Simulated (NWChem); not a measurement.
**r2SCAN/6-311+G(d,p) run of C3H4O (cyclopropanone)**

Aim: energy and gradient of C3H4O (cyclopropanone). 

Program for the calculation: NWChem 7.3.0.

1 further run of the same task is left out (set aside as unsound or not needed).

**Measured values to compare with.**

From NIST CCCBDB, for the gas: dipole moment 2.67 D.

How close the calculation comes is told below.

### Step 1. The molecule

C3H4O: 8 atoms, total charge 0, spin state singlet. As SMILES, `O=C1CC1`. The coordinates come from a PBE0-D4/def2-TZVP relaxation.

Bond lengths: O1–C2 1.191 Å, C2–C3 1.461 Å, C2–C4 1.461 Å, C3–C4 1.559 Å, C3–H5 1.085 Å, C3–H6 1.085 Å, C4–H7 1.085 Å, C4–H8 1.085 Å. Some angles: O1–C2–C3 147.8°, O1–C2–C4 147.8°, C3–C2–C4 64.5°, C2–C3–C4 57.8°, C2–C4–C3 57.8°, C2–C3–H5 118.8°, C2–C3–H6 118.8°, C4–C3–H5 117.6°, C4–C3–H6 117.6°, C2–C4–H7 118.8°.

### Step 2. Energy and gradient at r2SCAN/6-311+G(d,p)

The input, calc.nw:

```
start calc
memory 2200 mb

geometry units bohr noautosym nocenter noautoz
O  -3.52690925  0.96132258  1.63342257
C  -1.54494559  0.42108767  0.71554480
C   1.00350126  1.22529842  0.01991771
C   0.02118383 -1.50459994 -0.49450353
H   1.23971703  2.47000433 -1.59241551
H   2.39989549  1.46937545  1.50155748
H  -0.37643344 -2.02094871 -2.43871046
H   0.78395288 -3.02153979  0.65518694
end

basis spherical bse
* library 6-311+G**
end

dft
xc r2scan
grid fine
convergence energy 1e-08
iterations 100
mulliken
end

task dft gradient
```

On the command line:

```console
nwchem calc.nw > calc.out
```

The log of the run:

```text
[...]
          Wavefunction type:  closed shell.
          No. of atoms     :     8
          No. of electrons :    30
[...]
          Charge           :     0
          Spin multiplicity:     1
[...]
          AO basis - number of functions:   112
[...]
              XC Information
              --------------
                      r^2SCAN Method XC Functional
               r^2SCAN metaGGA Exchange Functional  1.000
                     r^2SCAN Correlation Potential  1.000
[...]
 d= 0,ls=0.0,diis     1   -191.7354503268 -3.01D+02  1.82D-02  8.62D-01     2.4
[...]
 d= 0,ls=0.0,diis    11   -191.8289087214 -1.94D-10  6.12D-08  2.39D-11    22.2
         Total DFT energy =     -191.828908721362
      One electron energy =     -475.599466920851
           Coulomb energy =      200.700467744778
    Exchange-Corr. energy =      -26.252624944021
 Nuclear repulsion energy =      109.322715398731
[...]
      Total Density - Mulliken Population Analysis
     ---------------------------------------------
    Atom       Charge   Shell Charges
 -----------   ------   -------------------------------------------------------
    1 O    8     8.27   1.09  0.91  0.95  1.02  2.02  0.89  1.35  0.05 -0.02  0.02
    2 C    6     5.92   1.11  0.88  0.62  0.78  1.40  0.41  0.34  0.06  0.14  0.17
    3 C    6     6.27   1.10  0.88  0.64  0.74  1.55  0.53  0.81 -0.07  0.03  0.05
    4 C    6     6.27   1.10  0.88  0.64  0.74  1.55  0.53  0.81 -0.07  0.03  0.05
    5 H    1     0.82   0.27  0.47  0.05  0.03
    6 H    1     0.82   0.27  0.47  0.05  0.03
    7 H    1     0.82   0.27  0.47  0.05  0.03
    8 H    1     0.82   0.27  0.47  0.05  0.03
[...]
  wavefunction    = closed shell
                         DFT ENERGY GRADIENTS
    atom               coordinates                        gradient
                 x          y          z           x          y          z
   1 O      -3.526909   0.961323   1.633423    0.012175  -0.003318  -0.005639
   2 C      -1.544946   0.421088   0.715545   -0.007256   0.001977   0.003361
   3 C       1.003501   1.225298   0.019918   -0.003414  -0.004754  -0.000263
   4 C       0.021184  -1.504600  -0.494504    0.000316   0.005597   0.001689
   5 H       1.239717   2.470004  -1.592416   -0.000397  -0.000840   0.000905
   6 H       2.399895   1.469375   1.501557   -0.001015  -0.000307  -0.000743
   7 H      -0.376433  -2.020949  -2.438710    0.000105   0.000557   0.001173
   8 H       0.783953  -3.021540   0.655187   -0.000514   0.001089  -0.000483
[...]
```

It took 29 s on 1 thread of Intel Xeon 6975P-C (Granite Rapids), shared host; peak memory 0.12 GiB.

### Step 3. Outcome

Level: r2SCAN/6-311+G**.

```
                quantity          value
            total energy  -191.82891 Eh
           dipole moment         2.98 D
             HOMO energy       -5.80 eV
             LUMO energy       -1.88 eV
           HOMO–LUMO gap        3.92 eV
largest force on an atom     0.711 eV/Å
```

**Reading.** Mulliken charges run from -0.27 on O1 to +0.18 on H5; in a basis this large or diffuse they mean little. The largest force is 0.71 eV/Å: the shape isn't a stationary point for this species at this level. Experiment gives 2.67 D for the dipole moment (NIST CCCBDB), so the computed value is 0.31 D (12 %) too high.
